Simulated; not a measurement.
Chalcopyrite AgGaS2 was calculated with PBEsol-D3(BJ) (plane waves, PAW).

Settings: plane-wave cutoff 520 eV, 8×8×8 k mesh, Fermi–Dirac smearing 0.01 eV, no spin polarisation, scalar-relativistic PAW data made under PBE.

Shape and atoms are relaxed at each volume.

Pressure at four volumes; x = ln(V/20.343 Å³). One pressure is withheld.

```
V (Å³/atom)        x  P (GPa)
-----------  -------  -------
19.529       -0.0408        ?
19.936       -0.0202     1.66
20.343        0.0000     0.00
21.157        0.0392    -2.81
```

Question: Pass a parabola P(x) through the three rows shown, estimate the bulk modulus and its pressure derivative near zero pressure, and predict the withheld pressure.

Answer: Slopes between the rows: (0.00 − (1.66))/(0.0000 − (-0.0202)) = -82.18 and (-2.81 − (0.00))/(0.0392 − (0.0000)) = -71.68 GPa. Their difference over the span 0.0594 is c = 10.50/0.0594 = 176.8 GPa, so P(x) = 1.66 + (-82.18)(x − (-0.0202)) + 176.8 (x − (-0.0202))(x − (0.0000)). At the middle row B = −dP/dx = −[-82.18 + 176.8 × 0.0202] = 78.6 GPa, and B′ = dB/dP = 2c/B = 4.5. At x = -0.0408 the parabola gives 3.50 GPa; the run gives 3.52 GPa. The Birch–Murnaghan fit to the energies at all volumes has B0 = 78.5 GPa and B′ = 4.6.

Measured, for comparison: bulk modulus 67 GPa (temperature not stated, not corrected to a static lattice, our sources range from 60.0 to 72.2; as tabulated in Toher et al. (2017), arXiv:1611.05714). Computed (rounded) less measured: bulk modulus not scored (sources differ).

Note: the bulk modulus comes from volumes at which shape and atoms were relaxed.
